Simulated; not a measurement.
Ladder of methods for the lattice parameter a of fcc Pd

Reference value: 3.876 Å (measured, static lattice: zero-point anharmonic expansion removed; as tabulated in Mejia-Rodriguez and Trickey (2018), arXiv:1807.09216).

### Question
Which of these levels comes closest to the reference?
A. PBEsol
B. Hartree–Fock
C. PBEsol-D3(BJ)
D. r²SCANh

### Answer
A, PBEsol

```tsv
level (code)	value (Å)	error (%)
PBEsol	3.876	0.00
PBEsol-D3(BJ)	3.832	-1.14
r²SCANh	3.903	+0.70
Hartree–Fock	4.878	+26
```

Closest of the ranked levels: PBEsol (0.00 %). Among them Hartree–Fock (+26 %) misses by most. Of the ranked levels only PBEsol lands within 0.5 %.

The crystal itself was run without spin with PBEsol, PBEsol-D3(BJ), r²SCANh, Hartree–Fock; a magnetic state was not tried in these runs. The Hartree–Fock run ends in an insulating state with a gap of 5.2 eV, whereas real Pd is a metal. Its energy curve is very flat (bulk modulus of about 4 GPa), so its lattice parameter is rough. Cutoffs and k meshes differ between the levels. The program's density-functional and Hartree–Fock values are scalar-relativistic unless marked +SOC, with PAW data made under PBE.

Differences are worked out from the printed values.
